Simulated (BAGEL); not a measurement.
# B3LYP/6-31G(d) (density fitting with cc-pvqz-jkfit, spherical functions) run of C5H10 (1,1-dimethylcyclopropane)

Aim: the energy change on altering one bond length of C5H10 (1,1-dimethylcyclopropane) at B3LYP/6-31G* (density fitting with cc-pvqz-jkfit, spherical functions), from 2 runs. 

Program for the calculation: BAGEL 1.2.2.

2 further runs of the same task are left out: 2 set aside as unsound or not needed. Runs told in other sessions of the task aren't counted.

**The experiment to reproduce.**

NIST CCCBDB quotes, for the gas: dipole moment 0.14 D.

The results are compared with them further down.

## (1) The structure to begin with

C5H10 has 15 atoms, charge 0, and is taken as a singlet. As SMILES, `CC1(C)CC1`. The shape is that of a PBE0-D4/def2-TZVP optimisation.

Bond lengths: C1–C2 1.505 Å, C2–C3 1.505 Å, C2–C4 1.499 Å, C2–C5 1.499 Å, C4–C5 1.503 Å, C1–H6 1.093 Å, C1–H7 1.094 Å, C1–H8 1.094 Å, C3–H9 1.094 Å, C3–H10 1.093 Å, C3–H11 1.094 Å, C4–H12 1.084 Å, C4–H13 1.084 Å, C5–H14 1.084 Å, C5–H15 1.084 Å. Some angles: C1–C2–C3 114.7°, C1–C2–C4 117.8°, C1–C2–C5 117.8°, C3–C2–C4 117.8°, C3–C2–C5 117.8°, C4–C2–C5 60.2°, C2–C4–C5 59.9°, C2–C5–C4 59.9°, C2–C1–H6 111.3°, C2–C1–H7 111.0°.

## (2) A single-point energy at B3LYP/6-31G(d) (density fitting with cc-pvqz-jkfit, spherical functions)

input.json reads:

```json
{ "bagel": [

{
  "title": "molecule",
  "basis": "6-31gs.json",
  "df_basis": "cc-pvqz-jkfit",
  "angstrom": "true",
  "geometry": [
    { "atom": "C", "xyz": [   -1.132900,   -0.843560,   -0.636260 ] },
    { "atom": "C", "xyz": [    0.010570,   -0.058040,   -0.051870 ] },
    { "atom": "C", "xyz": [    1.372600,   -0.472900,   -0.540570 ] },
    { "atom": "C", "xyz": [   -0.112240,    0.405290,    1.368040 ] },
    { "atom": "C", "xyz": [   -0.215430,    1.394290,    0.240680 ] },
    { "atom": "H", "xyz": [   -2.092590,   -0.497540,   -0.245300 ] },
    { "atom": "H", "xyz": [   -1.160010,   -0.745320,   -1.725980 ] },
    { "atom": "H", "xyz": [   -1.039000,   -1.908050,   -0.399820 ] },
    { "atom": "H", "xyz": [    1.572780,   -1.521870,   -0.300840 ] },
    { "atom": "H", "xyz": [    2.159350,    0.130900,   -0.082280 ] },
    { "atom": "H", "xyz": [    1.451680,   -0.358170,   -1.626140 ] },
    { "atom": "H", "xyz": [   -1.017640,    0.157450,    1.909590 ] },
    { "atom": "H", "xyz": [    0.783030,    0.423880,    1.978450 ] },
    { "atom": "H", "xyz": [    0.610250,    2.079970,    0.090560 ] },
    { "atom": "H", "xyz": [   -1.190440,    1.813660,    0.021750 ] }
  ]
},
{
  "title": "ks",
  "xc_func": "b3lyp"
},
{
  "title": "print",
  "file": "orbitals.molden",
  "orbitals": "true"
}

]}
```

The basis set 6-31G* is read from a file made from the Basis Set Exchange's data (not shown).

Started as:

```console
$ BAGEL_NUM_THREADS=1 BAGEL input.json > input.out
```

The program printed:

```text
* using 1 threads per process

  ===============================================================
  ===============================================================

  *** Geometry ***

  { "atom" : "C", "xyz" : [     -2.140871,     -1.594097,     -1.202357 ] },
  { "atom" : "C", "xyz" : [      0.019974,     -0.109680,     -0.098020 ] },
  { "atom" : "C", "xyz" : [      2.593838,     -0.893651,     -1.021529 ] },
  { "atom" : "C", "xyz" : [     -0.212103,      0.765887,      2.585221 ] },
  { "atom" : "C", "xyz" : [     -0.407104,      2.634826,      0.454819 ] },
  { "atom" : "H", "xyz" : [     -3.954422,     -0.940214,     -0.463550 ] },
  { "atom" : "H", "xyz" : [     -2.192101,     -1.408451,     -3.261629 ] },
  { "atom" : "H", "xyz" : [     -1.963425,     -3.605692,     -0.755550 ] },
  { "atom" : "H", "xyz" : [      2.972123,     -2.875917,     -0.568505 ] },
  { "atom" : "H", "xyz" : [      4.080580,      0.247365,     -0.155487 ] },
  { "atom" : "H", "xyz" : [      2.743278,     -0.676843,     -3.072959 ] },
  { "atom" : "H", "xyz" : [     -1.923061,      0.297537,      3.608602 ] },
  { "atom" : "H", "xyz" : [      1.479712,      0.801017,      3.738729 ] },
  { "atom" : "H", "xyz" : [      1.153205,      3.930574,      0.171134 ] },
  { "atom" : "H", "xyz" : [     -2.249606,      3.427321,      0.041102 ] },

  Number of auxiliary basis functions:     1040

  Since a DF basis is specified, we compute 2- and 3-index integrals:
    o Being stored without compression. Storage requirement is 0.067 GB

  Number of basis functions:       90
  Number of electrons      :       40

    * METHOD: MOLECULE                             1.57

  *** Kohn-Sham DFT ***

    * Removing 32563 points whose weight is below 1.00e-10
    * Grid points: 191027

  === Nuclear Repulsion ===
   185.3266091729

       - DIIS with orbital gradients will be used.

  === KS iteration (b3lyp / 6-31gs.json) ===
      0       -148.69849867          0.20373340           0.76
      1       -163.71182576          0.10812799           0.75
      2       -140.29699119          0.21478522           0.73
      3       -175.38470483          0.17568693           0.74
      4       -185.07148794          0.14814097           0.76
      5       -177.07420947          0.17350252           0.75
      6       -176.96622085          0.17394734           0.79
      7       -157.50758512          0.12727060           0.76
      8       -153.59769198          0.18219852           0.77
      9       -188.85603823          0.11310106           0.75
     10       -193.62690748          0.07917060           0.74
     11       -194.62879470          0.05866562           0.77
     12       -195.83295510          0.03381335           0.77
     13       -196.50953333          0.00516109           0.76
     14       -196.51596103          0.00384360           0.78
     15       -196.52460850          0.00057329           0.79
     16       -196.52476879          0.00013515           0.76
     17       -196.52477676          0.00007034           0.79
     18       -196.52477954          0.00001020           0.75
     19       -196.52477959          0.00000412           0.79
     20       -196.52477960          0.00000104           0.80
     21       -196.52477960          0.00000027           0.78
     22       -196.52477960          0.00000014           0.75
     23       -196.52477960          0.00000003           0.76
     24       -196.52477960          0.00000001           0.77
     25       -196.52477960          0.00000000           0.78
    * SCF iteration converged.

    * Permanent dipole moment:
           (   -0.005230,     0.028714,     0.025648) a.u.

    * METHOD: KS                                  21.55

    * METHOD: PRINT                                0.02

  ===============================================================
```

It took 23 s on 1 thread of Arm Neoverse V1, shared host; peak memory 0.78 GiB.

## (3) The distorted shape

dft.json reads:

```json
{ "bagel": [

{
  "title": "molecule",
  "basis": "6-31gs.json",
  "df_basis": "cc-pvqz-jkfit",
  "angstrom": true,
  "geometry": [
    { "atom": "C", "xyz": [   -0.861311,   -0.769216,   -0.798707 ] },
    { "atom": "C", "xyz": [    0.282159,    0.016304,   -0.214317 ] },
    { "atom": "C", "xyz": [    1.644189,   -0.398556,   -0.703017 ] },
    { "atom": "C", "xyz": [    0.159349,    0.479634,    1.205593 ] },
    { "atom": "C", "xyz": [    0.056159,    1.468634,    0.078233 ] },
    { "atom": "H", "xyz": [   -1.821001,   -0.423196,   -0.407747 ] },
    { "atom": "H", "xyz": [   -0.888421,   -0.670976,   -1.888427 ] },
    { "atom": "H", "xyz": [   -0.767411,   -1.833706,   -0.562267 ] },
    { "atom": "H", "xyz": [    1.844369,   -1.447526,   -0.463287 ] },
    { "atom": "H", "xyz": [    2.430939,    0.205244,   -0.244727 ] },
    { "atom": "H", "xyz": [    1.723269,   -0.283826,   -1.788587 ] },
    { "atom": "H", "xyz": [   -1.017640,    0.157450,    1.909590 ] },
    { "atom": "H", "xyz": [    1.054619,    0.498224,    1.816003 ] },
    { "atom": "H", "xyz": [    0.881839,    2.154314,   -0.071887 ] },
    { "atom": "H", "xyz": [   -0.918851,    1.888004,   -0.140697 ] }
  ]
},
{
  "title": "ks",
  "xc_func": "b3lyp"
},
{
  "title": "print",
  "file": "orbitals.molden",
  "orbitals": true
}

]}
```

The basis set 6-31G* is read from a file made from the Basis Set Exchange's data (not shown).

Started as:

```console
$ BAGEL_NUM_THREADS=1 BAGEL dft.json > dft.out
```

The program printed:

```text
* using 1 threads per process

  ===============================================================
  ===============================================================

  *** Geometry ***

  { "atom" : "C", "xyz" : [     -1.627642,     -1.453608,     -1.509337 ] },
  { "atom" : "C", "xyz" : [      0.533203,      0.030810,     -0.405000 ] },
  { "atom" : "C", "xyz" : [      3.107067,     -0.753162,     -1.328510 ] },
  { "atom" : "C", "xyz" : [      0.301126,      0.906377,      2.278241 ] },
  { "atom" : "C", "xyz" : [      0.106125,      2.775316,      0.147839 ] },
  { "atom" : "H", "xyz" : [     -3.441193,     -0.799725,     -0.770530 ] },
  { "atom" : "H", "xyz" : [     -1.678872,     -1.267961,     -3.568610 ] },
  { "atom" : "H", "xyz" : [     -1.450197,     -3.465202,     -1.062531 ] },
  { "atom" : "H", "xyz" : [      3.485352,     -2.735428,     -0.875486 ] },
  { "atom" : "H", "xyz" : [      4.593809,      0.387855,     -0.462467 ] },
  { "atom" : "H", "xyz" : [      3.256506,     -0.536353,     -3.379940 ] },
  { "atom" : "H", "xyz" : [     -1.923061,      0.297537,      3.608602 ] },
  { "atom" : "H", "xyz" : [      1.992941,      0.941507,      3.431748 ] },
  { "atom" : "H", "xyz" : [      1.666434,      4.071063,     -0.135847 ] },
  { "atom" : "H", "xyz" : [     -1.736377,      3.567810,     -0.265879 ] },

  Number of auxiliary basis functions:     1040

  Since a DF basis is specified, we compute 2- and 3-index integrals:
    o Being stored without compression. Storage requirement is 0.067 GB

  Number of basis functions:       90
  Number of electrons      :       40

    * METHOD: MOLECULE                             1.57

  *** Kohn-Sham DFT ***

    * Removing 32162 points whose weight is below 1.00e-10
    * Grid points: 191428

  === Nuclear Repulsion ===
   184.1157815733

       - DIIS with orbital gradients will be used.

  === KS iteration (b3lyp / 6-31gs.json) ===
      0       -148.72553586          0.20172773           0.77
      1       -163.76423458          0.10599727           0.79
      2       -140.80229428          0.21860056           0.76
      3       -171.36234544          0.17943287           0.75
      4       -178.33086340          0.17134474           0.78
      5       -181.08560762          0.16165067           0.78
      6       -176.99700057          0.16646907           0.77
      7       -155.76817813          0.12539699           0.75
      8       -157.01895753          0.17299218           0.78
      9       -192.68183753          0.08773016           0.75
     10       -188.94257077          0.11023716           0.75
     11       -189.66399397          0.10604964           0.75
     12       -191.69237724          0.09150489           0.76
     13       -165.66117708          0.16254377           0.76
     14       -195.82995405          0.03347691           0.76
     15       -196.09274204          0.02781553           0.75
     16       -196.47074851          0.00531232           0.76
     17       -196.48435257          0.00231541           0.79
     18       -196.48766311          0.00033230           0.78
     19       -196.48771580          0.00012955           0.76
     20       -196.48772425          0.00005060           0.78
     21       -196.48772554          0.00001711           0.75
     22       -196.48772564          0.00000944           0.74
     23       -196.48772569          0.00000185           0.78
     24       -196.48772569          0.00000146           0.78
     25       -196.48772569          0.00000022           0.76
     26       -196.48772569          0.00000009           0.78
     27       -196.48772569          0.00000004           0.76
     28       -196.48772569          0.00000001           0.77
     29       -196.48772569          0.00000001           0.80
    * SCF iteration converged.

    * Permanent dipole moment:
           (   -0.094344,     0.002412,     0.128878) a.u.

    * METHOD: KS                                  24.70

    * METHOD: PRINT                                0.02

  ===============================================================
```

Run time: 26 s. Hardware: 1 thread of Arm Neoverse V1, shared host; peak memory 0.78 GiB.

## (4) Summary of results

Level: B3LYP/6-31G* (density fitting with cc-pvqz-jkfit, spherical functions).

| quantity | value |
| --- | --- |
| first shape: total energy | -196.52478 Eh |
| first shape: dipole moment | 0.10 D |
| first shape: HOMO energy | -7.15 eV |
| first shape: LUMO energy | 2.49 eV |
| first shape: HOMO–LUMO gap | 9.64 eV |
| distorted shape: total energy | -196.48773 Eh |
| distorted shape: dipole moment | 0.41 D |
| distorted shape: HOMO energy | -7.20 eV |
| distorted shape: LUMO energy | 1.45 eV |
| distorted shape: HOMO–LUMO gap | 8.64 eV |
| energy change with the C4–H12 bond stretched from 1.084 to 1.409 Å | 1.008 eV |

What this shows: With the C4–H12 bond stretched from 1.084 to 1.409 Å the energy rises by 1.01 eV (23 kcal/mol). The first shape isn't relaxed at this level, so the change isn't measured from a minimum. Experiment gives 0.14 D for the dipole moment (NIST CCCBDB), so the computed value is 0.04 D (29 %) too low.
